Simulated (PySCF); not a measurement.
# r2SCAN/STO-3G run of [BF2]+ (SMILES F[B+]F)

Aim: the vertical ionisation energy of [BF2]+ at r2SCAN/STO-3G, from 2 runs. 

The calculation is run with PySCF 2.14.0.

7 further runs of the same task are left out: 7 set aside as unsound or not needed.

**1. Starting point**

[BF2]+: 3 atoms, total charge +1, spin state singlet. As SMILES, `F[B+]F`. The coordinates come from a GFN2-xTB relaxation.

Bond lengths: F1–B2 1.219 Å, B2–F3 1.219 Å. Angles: F1–B2–F3 179.9°.

**2. A single-point energy at r2SCAN/STO-3G**

calc.py reads:

```python
from pyscf import gto, dft

mol = gto.M(
    atom='''
F      0.327370     1.133870     0.305680
B      0.000740    -0.000320     0.000370
F     -0.328120    -1.133550    -0.306050
''',
    charge=1,
    max_memory=1860,
    verbose=3,
    basis='sto-3g',
)

calc0 = dft.RKS(mol, xc='r2scan')
calc0.conv_tol = 1e-10
calc0.grids.level = 5
calc0.kernel()
if not calc0.converged:
    calc0 = calc0.newton().run(calc0.mo_coeff, calc0.mo_occ)

energy = calc0.e_tot
print('E(%s) = %.9f' % ('R2SCAN', energy))
```

Launch:

```bash
OMP_NUM_THREADS=1 python calc.py
```

Output:

```text
converged SCF energy = -221.07453607536
E(R2SCAN) = -221.074536075
```

Run time: 2.4 s. Hardware: 1 thread of Intel Xeon Platinum 8488C (Sapphire Rapids), shared host; peak memory 0.18 GiB.

**3. Doublet [BF2]2+ at the same level**

mol.xyz reads:

```xyz
3

F      0.327370     1.133870     0.305680
B      0.000740    -0.000320     0.000370
F     -0.328120    -1.133550    -0.306050
```

calc.py reads:

```python
from pyscf import gto, dft

mol = gto.Mole()
mol.atom = 'mol.xyz'
mol.max_memory = 1860
mol.verbose = 4
mol.charge = 2
mol.basis = 'sto-3g'
mol.spin = 1
mol.build()

mf = dft.UKS(mol)
mf.xc = 'r2scan'
mf.conv_tol = 1e-10
mf.grids.level = 5
mf.kernel()
if not mf.converged:
    mf = mf.newton().run(mf.mo_coeff, mf.mo_occ)

e_final = mf.e_tot
print(f'total energy: {e_final:.8f} hartree')
```

Launch:

```bash
OMP_NUM_THREADS=1 python calc.py
```

Output:

```text
PySCF version 2.14.0

[INPUT] num. atoms = 3
[INPUT] num. electrons = 21
[INPUT] charge = 2
[INPUT] spin (= nelec alpha-beta = 2S) = 1
[INPUT] symmetry False subgroup None
[INPUT] Mole.unit = angstrom
[INPUT] Symbol           X                Y                Z      unit          X                Y                Z       unit  Magmom
[INPUT]  1 F      0.327370000000   1.133870000000   0.305680000000 AA    0.618639641399   2.142703760861   0.577651481757 Bohr   0.0
[INPUT]  2 B      0.000740000000  -0.000320000000   0.000370000000 AA    0.001398397332  -0.000604712360   0.000699198666 Bohr   0.0
[INPUT]  3 F     -0.328120000000  -1.133550000000  -0.306050000000 AA   -0.620056935992  -2.142099048501  -0.578350680423 Bohr   0.0

nuclear repulsion = 56.6451617819514
number of shells = 9
number of NR pGTOs = 45
number of NR cGTOs = 15
basis = sto-3g
ecp = {}

******** <class 'pyscf.dft.uks.UKS'> ********
method = UKS
initial guess = minao
damping factor = 0
level_shift factor = 0
DIIS = <class 'pyscf.scf.diis.CDIIS'>
diis_start_cycle = 1
diis_space = 8
diis_damp = 0
SCF conv_tol = 1e-10
SCF conv_tol_grad = None
SCF max_cycles = 50
direct_scf = True
direct_scf_tol = 1e-13
number electrons alpha = 11  beta = 10
XC library pyscf.dft.libxc version 7.0.0
    S. Lehtola, C. Steigemann, M. J.T. Oliveira, and M. A.L. Marques.,  SoftwareX 7, 1–5 (2018)
XC functionals = r2scan
    J. W. Furness, A. D. Kaplan, J. Ning, J. P. Perdew, and J. Sun.,  J. Phys. Chem. Lett. 11, 8208-8215 (2020)
    J. W. Furness, A. D. Kaplan, J. Ning, J. P. Perdew, and J. Sun.,  J. Phys. Chem. Lett. 11, 9248-9248 (2020)
    J. W. Furness, A. D. Kaplan, J. Ning, J. P. Perdew, and J. Sun.,  J. Phys. Chem. Lett. 11, 8208-8215 (2020)
    J. W. Furness, A. D. Kaplan, J. Ning, J. P. Perdew, and J. Sun.,  J. Phys. Chem. Lett. 11, 9248-9248 (2020)
radial grids:
    Treutler-Ahlrichs [JCP 102, 346 (1995); DOI:10.1063/1.469408] (M4) radial grids

becke partition: Becke, JCP 88, 2547 (1988); DOI:10.1063/1.454033
pruning grids: <function nwchem_prune>
grids dens level: 5
symmetrized grids: False
atomic radii adjust function: <function treutler_atomic_radii_adjust>
small_rho_cutoff = 0
Set gradient conv threshold to 1e-05
tot grids = 130920
init E= -221.757560945289
[... the frontier-level lines of each cycle are left out ...]


cycle= 1 E= -220.161946640356  delta_E=  1.6  |g|= 0.177  |ddm|= 1.95
cycle= 2 E= -220.160083713922  delta_E= 0.00186  |g|= 0.21  |ddm|= 0.519
cycle= 3 E= -220.187327925375  delta_E= -0.0272  |g|= 0.0169  |ddm|= 0.258
cycle= 4 E= -220.187618227983  delta_E= -0.00029  |g|= 0.00411  |ddm|= 0.0283
cycle= 5 E= -220.187497776365  delta_E= 0.00012  |g|= 0.0151  |ddm|= 0.0244
cycle= 6 E= -220.18765146614  delta_E= -0.000154  |g|= 0.000519  |ddm|= 0.0188
cycle= 7 E= -220.187651726004  delta_E= -2.6e-07  |g|= 5.26e-05  |ddm|= 0.000999
cycle= 8 E= -220.187651730573  delta_E= -4.57e-09  |g|= 2.57e-06  |ddm|= 0.000161
cycle= 9 E= -220.187651730623  delta_E= -5.08e-11  |g|= 1.39e-06  |ddm|= 3.52e-05
Extra cycle  E= -220.187651730663  delta_E= -3.93e-11  |g|= 1.4e-06  |ddm|= 3.1e-05
converged SCF energy = -220.187651730663  <S^2> = 0.76806404  2S+1 = 2.0179832
total energy: -220.18765173 hartree
```

Run time: 4.2 s. Hardware: 1 thread of Intel Xeon Platinum 8488C (Sapphire Rapids), shared host; peak memory 0.2 GiB.

**4. What came out**

Level: r2SCAN/STO-3G.

| quantity | value |
| --- | --- |
| singlet [BF2]+: total energy | -221.07454 Eh |
| singlet [BF2]+: HOMO energy | -18.28 eV |
| singlet [BF2]+: LUMO energy | -7.17 eV |
| singlet [BF2]+: HOMO–LUMO gap | 11.11 eV |
| doublet [BF2]2+: total energy | -220.18765 Eh |
| doublet [BF2]2+: HOMO energy (highest over α and β) | -30.80 eV |
| doublet [BF2]2+: LUMO energy (lowest over α and β) | -29.81 eV |
| doublet [BF2]2+: ⟨S²⟩ | 0.768 |
| vertical ionisation energy (to the doublet dication) | 24.133 eV |

**Reading.** The vertical ionisation energy comes to 24.13 eV (2329 kJ/mol). The negative HOMO energy of the first species, 18.28 eV, lies 5.85 eV below that difference. In a minimal basis such a difference can be off by several eV, whatever the method. Mulliken charges (singlet [BF2]+) run from +0.09 on F1 to +0.83 on B2; they depend strongly on the basis.
